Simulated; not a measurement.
**Si₂+ (quartet): correlated methods under varied settings at distance Si1–Si2 = 3.177 Å**

What do other methods and options give for Si₂+ (quartet) at this geometry, and how long do they take?

Computed with an electronic-structure code, Gaussian basis. Level: the settings change from run to run.

22 further runs of the same task are left out: 17 that didn't finish, 5 set aside as unsound or not needed.

## (1) The system

The geometry derives from a PBE0/def2-TZVP stationary point (not a proven minimum). One bond is set to the value named and the two fragments are kept rigid.

2 atoms, charge 1, spin multiplicity 4.

Atoms are counted from 1 here; the program's logs count them from 0.

No contacts short enough for the rule that draws bonds.

## (2) MP2 on ROHF/cc-pVDZ

File in.yaml:

```yaml
crystal:
  periodic: [false, false, false]
  atoms:
    - {symbol: Si, position_ang: [0.000000, 0.000000, 0.000000]}
    - {symbol: Si, position_ang: [0.000000, 0.000000, 3.177000]}
basis:
  gaussian: {orbitals: cc-pVDZ}
total_charge: 1
magnetization: {spin_polarized: false, initial_magnetization: 3}
correlation: {method: mp2, electrons: outside_noble_gas}
```

Command:

```console
> dft run in.yaml --threads 1 --pin off --events-out ev --progress --plain --max-ram 2393MiB
```

The program printed:

```text
Functional definition: HF
  name "HF"
  cite "Fock, Z. Phys. 61, 126 (1930) doi:10.1007/BF01340294"
  parent pbe
  exchange = exact_x
  correlation = 0
370 factors; integrals over basis functions are off by at most 1.1e-3 eV
mean field evaluation 1: about -15712.3455 eV, gradient 3.1e0 eV
mean field evaluation 2: about -15712.3957 eV, gradient 3.1e0 eV
mean field evaluation 4: about -15712.5278 eV, gradient 4.0e-1 eV
mean field evaluation 8: about -15712.5331 eV, gradient 2.3e-4 eV
mean field evaluation 16: about -15712.5331 eV, gradient 2.8e-5 eV
mean field evaluation 32: about -15712.5880 eV, gradient 5.2e-1 eV
mean field evaluation 64: about -15712.5329 eV, gradient 4.4e-3 eV
mean field evaluation 96: about -15711.2178 eV, gradient 4.8e0 eV
mean field evaluation 128: about -15712.5331 eV, gradient 1.9e-6 eV
mean field evaluation 160: about -15713.5386 eV, gradient 8.4e-2 eV
mean field evaluation 192: about -15713.5046 eV, gradient 5.3e-1 eV
mean field evaluation 224: about -15713.3500 eV, gradient 9.8e-4 eV
mean field -15713.53979018 eV, -577.4619362693 hartree, gradient 1.3e-6 eV, S^2 3.750000; 18 other end points of the search recorded, 0 dependent functions left out
mean field evaluation 256: about -15712.5690 eV, gradient 3.9e-1 eV
mean field evaluation 288: about -15713.6510 eV, gradient 4.7e-1 eV
mean field evaluation 320: about -15713.5712 eV, gradient 1.9e-2 eV
mean field evaluation 352: about -15713.5711 eV, gradient 1.6e-2 eV
10 core orbitals not correlated: weight in the atoms' cores, before any rotation towards them, 1.000 or more for the frozen orbitals, at most 0.000 for the correlated occupied ones
reference -15713.53979018 eV, -577.4619362693 hartree; 5, 2 occupied and 21, 24 virtual orbitals, 370 factors
second order -2.51284369 eV of doubles, -0.10822539 eV of singles
Total energy: -15716.16085926 eV, -577.5582587813 hartree
```

Wall time 1.3 s (1 thread of Arm Neoverse V2, shared host).

## (3) BCCD on ROHF/STO-3G

File in.yaml:

```yaml
crystal:
  periodic: [false, false, false]
  atoms:
    - {symbol: Si, position_ang: [0.000000, 0.000000, 0.000000]}
    - {symbol: Si, position_ang: [0.000000, 0.000000, 3.177000]}
basis:
  gaussian: {orbitals: STO-3G}
total_charge: 1
magnetization: {spin_polarized: false, initial_magnetization: 3}
correlation: {method: bccd, electrons: outside_noble_gas}
output: {forces: true}
```

The command is unchanged.

The program printed (excerpt; [...] marks lines left out):

```text
Functional definition: HF
  name "HF"
  cite "Fock, Z. Phys. 61, 126 (1930) doi:10.1007/BF01340294"
  parent pbe
[...]
184 factors; integrals over basis functions are off by at most 1.5e-5 eV
[...]
mean field -15533.90044970 eV, -570.8603122704 hartree, gradient 6.7e-6 eV, S^2 3.750000; 22 other end points of the search recorded, 0 dependent functions left out
[...]
determinant -15533.90044970 eV, -570.8603122704 hartree, with singles and doubles -15535.13877133 eV, -570.9058197511 hartree
determinant -15533.84161642 eV, -570.8581501876 hartree, with singles and doubles -15535.04099873 eV, -570.9022266744 hartree
determinant -15532.32199960 eV, -570.8023052992 hartree, with singles and doubles -15533.58459250 eV, -570.8487047324 hartree
determinant -15532.04191762 eV, -570.7920124763 hartree, with singles and doubles -15533.24587846 eV, -570.8362572212 hartree
[...]
determinant -15531.35387601 eV, -570.7667274136 hartree, with singles and doubles -15534.96238136 eV, -570.8993375394 hartree
10 core orbitals not correlated: weight in the atoms' cores, before any rotation towards them, 1.000 or more for the frozen orbitals, at most 0.000 for the correlated occupied ones
reference -15533.90044970 eV, -570.8603122704 hartree; 5, 2 occupied and 3, 6 virtual orbitals, 184 factors
second order -0.68595570 eV of doubles, -0.03199715 eV of singles
cycle   1  -1.26231118 eV  change   -6.3e-3 eV  update   1.0e-2
[...]
cycle  24  -1.25076972 eV  change    6.9e-9 eV  update   2.7e-8
WARN: these amplitudes may be one of several solutions (largest doubles amplitude 0.13, level shift 3.22 eV)
[...]
Total energy: -15535.15121942 eV, -570.9062772098 hartree
Atom 0 at     0.000000     0.000000     0.000000 Å, force    -0.000000    -0.000000     2.219684 eV/Å
Atom 1 at     0.000000     0.000000     3.177000 Å, force     0.000000     0.000000    -2.219684 eV/Å
Dipole moment:    -0.000000     0.000000     0.000000 e Å
```

Run time: 0.93 s. Hardware: 1 thread of Arm Neoverse V2, shared host.

From the report: correlation -1.2508 eV; largest double amplitude 0.13. The report flags that the cluster equations may have other roots.

## (4) MP2 on UHF/6-31++G**

File in.yaml:

```yaml
crystal:
  periodic: [false, false, false]
  atoms:
    - {symbol: Si, position_ang: [0.000000, 0.000000, 0.000000]}
    - {symbol: Si, position_ang: [0.000000, 0.000000, 3.177000]}
basis:
  gaussian: {orbitals: "6-31++G**"}
total_charge: 1
magnetization: {spin_polarized: true, initial_magnetization: 3}
correlation: {method: mp2, electrons: outside_noble_gas}
output: {forces: true}
```

Launched as before.

The program printed (excerpt; [...] marks lines left out):

```text
Functional definition: HF
  name "HF"
  cite "Fock, Z. Phys. 61, 126 (1930) doi:10.1007/BF01340294"
  parent pbe
[...]
378 factors; integrals over basis functions are off by at most 3.0e-4 eV
[...]
mean field -15712.72144572 eV, -577.4318626652 hartree, gradient 3.8e-6 eV, S^2 3.780771; 20 other end points of the search recorded, 0 dependent functions left out
10 core orbitals not correlated: weight in the atoms' cores, before any rotation towards them, 1.000 or more for the frozen orbitals, at most 0.000 for the correlated occupied ones
reference -15712.72144572 eV, -577.4318626652 hartree; 5, 2 occupied and 31, 34 virtual orbitals, 378 factors
second order -2.25762046 eV of doubles, -0.00000000 eV of singles
[...]
Total energy: -15714.97906618 eV, -577.5148286868 hartree
Atom 0 at     0.000000     0.000000     0.000000 Å, force     0.000000     0.000000     0.983914 eV/Å
Atom 1 at     0.000000     0.000000     3.177000 Å, force    -0.000000    -0.000000    -0.983914 eV/Å
Dipole moment:    -0.000000     0.000000     0.000000 e Å
```

Run time: 1.5 s. Hardware: 1 thread of Arm Neoverse V2, shared host.

From the report: ⟨S²⟩ of the determinant 3.781 (pure quartet: 3.75).

## (5) BCCD(T)/def2-SVP

File in.yaml:

```yaml
crystal:
  periodic: [false, false, false]
  atoms:
    - {symbol: Si, position_ang: [0.000000, 0.000000, 0.000000]}
    - {symbol: Si, position_ang: [0.000000, 0.000000, 3.177000]}
basis:
  gaussian: {orbitals: def2-SVP, fitting: {mean_field: def2-universal-jkfit}}
total_charge: 1
magnetization: {spin_polarized: true, initial_magnetization: 3}
hamiltonian: {xc: {name: PBE}}
correlation: {method: bccd_t, electrons: all}
scf: {omitted_lower_state_checks: [cluster_reference]}
```

The command is unchanged.

The program printed (excerpt; [...] marks lines left out):

```text
Functional definition: PBE
  name "PBE"
  cite "Perdew, Burke & Ernzerhof, Phys. Rev. Lett. 77, 3865 (1996) doi:10.1103/PhysRevLett.77.3865"
  parent pbe
[...]
256 factors; integrals over basis functions are off by at most 2.3e-3 eV
[...]
mean field -15729.35249083 eV, -578.0430422998 hartree, gradient 2.4e-6 eV, S^2 3.750221; 15 other end points of the search recorded, 0 dependent functions left out
reference -15706.84722292 eV, -577.2159889589 hartree; 15, 12 occupied and 21, 24 virtual orbitals, 256 factors
second order -4.36482691 eV of doubles, -0.33231292 eV of singles
cycle   1  -4.65189345 eV  change   -8.2e-1 eV  update   1.0e-1
[...]
cycle  12  -5.15529994 eV  change    4.2e-7 eV  update   2.3e-6
perturbative correction -0.40126954 eV, -0.0147463838 hartree
WARN: these amplitudes may be one of several solutions (largest doubles amplitude 0.27, level shift 3.49 eV)
Total energy: -15712.40379240 eV, -577.4201891209 hartree
Checks for a lower state left out: cluster_reference
```

It took 6.5 s on 1 thread of Arm Neoverse V2, shared host.

From the report: ⟨S²⟩ of the determinant 3.750 (pure quartet: 3.75); correlation -5.5566 eV; largest double amplitude 0.27. The report flags that the cluster equations may have other roots.

## (6) MRCISD+Q(5,8)/cc-pVDZ

File in.yaml:

```yaml
crystal:
  periodic: [false, false, false]
  atoms:
    - {symbol: Si, position_ang: [0.000000, 0.000000, 0.000000]}
    - {symbol: Si, position_ang: [0.000000, 0.000000, 3.177000]}
basis:
  gaussian: {orbitals: cc-pVDZ}
total_charge: 1
magnetization: {spin_polarized: false, initial_magnetization: 3}
correlation: {method: fic_mrcisd_q, electrons: outside_noble_gas, active_space: {window: {electrons: 5, orbitals: 8}, states: [{multiplicity: 4, weights: [1, 0.5, 1]}], root: 0}}
scf: {lower_state_search: off}
```

The command is unchanged.

The program printed (excerpt; [...] marks lines left out):

```text
Functional definition: HF
  name "HF"
  cite "Fock, Z. Phys. 61, 126 (1930) doi:10.1007/BF01340294"
  parent pbe
[...]
660 factors; integrals over basis functions are off by at most 6.1e-8 eV
[...]
mean field -15712.53315866 eV, -577.4249432432 hartree, gradient 1.5e-6 eV, S^2 3.750000; 0 other end points of the search recorded, 0 dependent functions left out
reference -15712.53315866 eV, -577.4249432432 hartree; 15, 12 occupied and 21, 24 virtual orbitals, 660 factors
state -15714.62577484 eV, -577.5018454695 hartree
state -15714.17475546 eV, -577.4852708129 hartree
state -15714.15997843 eV, -577.4847277673 hartree
contracted CI cycle   1: correlation 0.00000000 eV, 0.0000000000 hartree, residual 9.18e0 eV
contracted CI cycle   2: correlation -2.55452340 eV, -0.0938770036 hartree, residual 1.82e0 eV
[...]
contracted CI cycle   2: correlation -2.55493371 eV, -0.0938920819 hartree, residual 1.76e0 eV
contracted CI cycle   3: correlation -2.65689712 eV, -0.0976391682 hartree, residual 5.57e-1 eV
contracted CI cycle   4: correlation -2.66730427 eV, -0.0980216238 hartree, residual 1.98e-1 eV
contracted CI cycle   5: correlation -2.66836294 eV, -0.0980605295 hartree, residual 6.40e-2 eV
contracted CI cycle   6: correlation -2.66846733 eV, -0.0980643656 hartree, residual 2.02e-2 eV
contracted CI cycle   7: correlation -2.66847886 eV, -0.0980647893 hartree, residual 6.00e-3 eV
contracted CI cycle   8: correlation -2.66847995 eV, -0.0980648294 hartree, residual 2.06e-3 eV
contracted CI cycle   9: correlation -2.66848008 eV, -0.0980648341 hartree, residual 6.33e-4 eV
state -15714.15997843 eV, -577.4847277673 hartree; corrected -15717.07957920 eV, -577.5920211166 hartree
Total energy: -15717.54409390 eV, -577.6090917166 hartree
Checks for a lower state left out: stability, starts, cluster_reference, orbital_swaps, neighbouring_geometries, increment
```

Run time: 19 s. Hardware: 1 thread of Arm Neoverse V2, shared host.

From the report: 280 determinants; active occupations (of the averaged states) 1.93, 0.99, 0.71, 0.56, 0.47, 0.30, 0.03, 0.01.

## (7) CCSD on UHF/def2-mTZVP

File in.yaml:

```yaml
crystal:
  periodic: [false, false, false]
  atoms:
    - {symbol: Si, position_ang: [0.000000, 0.000000, 0.000000]}
    - {symbol: Si, position_ang: [0.000000, 0.000000, 3.177000]}
basis:
  gaussian: {orbitals: def2-mTZVP, point_charges: [{charge: 1.00, position_ang: [4.839, -0.617, -0.134]}]}
total_charge: 1
magnetization: {spin_polarized: true, initial_magnetization: 3}
correlation: {method: ccsd, electrons: all}
```

Launched as before.

The program printed (excerpt; [...] marks lines left out):

```text
Functional definition: HF
  name "HF"
  cite "Fock, Z. Phys. 61, 126 (1930) doi:10.1007/BF01340294"
  parent pbe
[...]
364 factors; integrals over basis functions are off by at most 2.0e-4 eV
[...]
mean field -15711.03437564 eV, -577.3698639833 hartree, gradient 7.2e-6 eV, S^2 3.781550; 21 other end points of the search recorded, 0 dependent functions left out
determinant -15711.03437564 eV, -577.3698639833 hartree, with singles and doubles -15716.00656261 eV, -577.5525884840 hartree
determinant -15710.93226088 eV, -577.3661113350 hartree, with singles and doubles -15715.92054465 eV, -577.5494273824 hartree
determinant -15710.92676689 eV, -577.3659094347 hartree, with singles and doubles -15715.80656655 eV, -577.5452387642 hartree
determinant -15710.70012447 eV, -577.3575804793 hartree, with singles and doubles -15715.59083062 eV, -577.5373106152 hartree
[...]
determinant -15711.03437564 eV, -577.3698639833 hartree, with singles and doubles -15716.01116986 eV, -577.5527577973 hartree
determinant -15710.93226088 eV, -577.3661113350 hartree, with singles and doubles -15715.92815252 eV, -577.5497069665 hartree
determinant -15710.92676689 eV, -577.3659094347 hartree, with singles and doubles -15715.80600973 eV, -577.5452183016 hartree
determinant -15710.70012447 eV, -577.3575804793 hartree, with singles and doubles -15715.59033464 eV, -577.5372923883 hartree
determinant -15709.88948156 eV, -577.3277899018 hartree, with singles and doubles -15715.80924370 eV, -577.5453371479 hartree
determinant -15709.79746980 eV, -577.3244085318 hartree, with singles and doubles -15715.83332283 eV, -577.5462220395 hartree
reference -15711.03437564 eV, -577.3698639833 hartree; 15, 12 occupied and 29, 32 virtual orbitals, 364 factors
second order -4.07692581 eV of doubles, -0.00000000 eV of singles
cycle   1  -4.97679093 eV  change    3.3e-6 eV  update   3.2e-6
Total energy: -15716.01116657 eV, -577.5527576766 hartree
```

Run time: 37 s. Hardware: 1 thread of Arm Neoverse V2, shared host.

From the report: ⟨S²⟩ of the determinant 3.782 (pure quartet: 3.75); correlation -4.9768 eV; T1 0.024; largest double amplitude 0.09.

## (8) The runs in one table

Where basis and cores are those of an earlier FCI/cc-pVDZ run (-15717.5198 eV), and the state is the same kind, the miss against it is given. † marks a result that the program doubts.

```csv
level,correlated,functions,energy (eV),from FCI (meV),time
MP2 on ROHF/cc-pVDZ,outside noble gas,36,-15716.1609,1359.0,1.3 s
BCCD on ROHF/STO-3G †,outside noble gas,18,-15535.1512,,0.93 s
MP2 on UHF/6-31++G**,outside noble gas,46,-15714.9791,,1.5 s
BCCD(T)/def2-SVP (on PBE orbitals) †,all,36,-15712.4038,,6.5 s
"MRCISD+Q(5,8)/cc-pVDZ (lowest root of an average)",outside noble gas,36,-15717.5441,,19 s
CCSD on UHF/def2-mTZVP (beside a point charge),all,44,-15716.0112,,37 s
```

## (9) Summary of results

| quantity | value |
| --- | --- |
| runs | 6 |
| quickest | BCCD on ROHF/STO-3G †, 0.93 s |
| slowest | CCSD on UHF/def2-mTZVP (beside a point charge), 37 s |

**Reading.** Total energies in different bases, with other cores or another treatment of relativity can't be set against each other. CCSD on UHF/def2-mTZVP (beside a point charge) took 39 times as long as BCCD on ROHF/STO-3G †; the jobs differ in more than the method.
